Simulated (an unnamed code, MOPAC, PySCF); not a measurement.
Reaction (SMILES): CCC [propane] -> [CH2]C (C2H5) + [CH3] (CH3) (the C-C bond breaks)

Wanted: bond dissociation energy (enthalpy at 298 K), in kcal/mol. Terms: dispersion terms only where a functional's name holds one; non-relativistic; no spin-orbit coupling; open shells spin-unrestricted. Ab initio and DFT rows: single points at B3LYP-D3(BJ) geometries (unnamed code), with unscaled harmonic terms from B3LYP/6-31G* at its own minima. Semi-empirical rows: MOPAC heats of formation at their own minima for 298 K.

| species | coefficient | E at BP86/def2-SVP (PySCF), Eh | E at M06-2X/def2-TZVPD (PySCF), Eh | H(298 K) - E, kcal/mol | heat of formation at PM3 (MOPAC), kcal/mol |
|---|---|---|---|---|---|
| CCC | -1 | -119.04400 | -119.11202 | 68.75 | -23.66 |
| [CH2]C (C2H5) | +1 | -79.09128 | -79.13488 | 40.50 | 14.51 |
| [CH3] (CH3) | +1 | -39.80216 | -39.82420 | 21.26 | 27.95 |

Measured values: Active Thermochemical Tables 1.112 (ions: stationary electron), as tabulated in the package chemicals; G2/97 table in ASE (Curtiss et al.); they hold spin-orbit and core effects, anharmonicity.  Value to compare with, the measured value: 88.9 kcal/mol. 1 Eh = 627.5095 kcal/mol.

Q: Work the quantity out at each level, and compare with the measured value.

A: 
- BP86/def2-SVP: the sum of coefficient times E is 0.15056 Eh, or 94.48 kcal/mol; the thermal terms add -6.99. Result: 87.5 kcal/mol. Its error against the measured value is -1.4 kcal/mol.
- M06-2X/def2-TZVPD: the sum of coefficient times E is 0.15294 Eh, or 95.97 kcal/mol; the thermal terms add -6.99. Result: 89.0 kcal/mol. Its error against the measured value is 0.1 kcal/mol.
- PM3: the sum of coefficient times heat of formation is 66.12 kcal/mol; it needs no thermal term. Its error against the measured value is -22.8 kcal/mol.
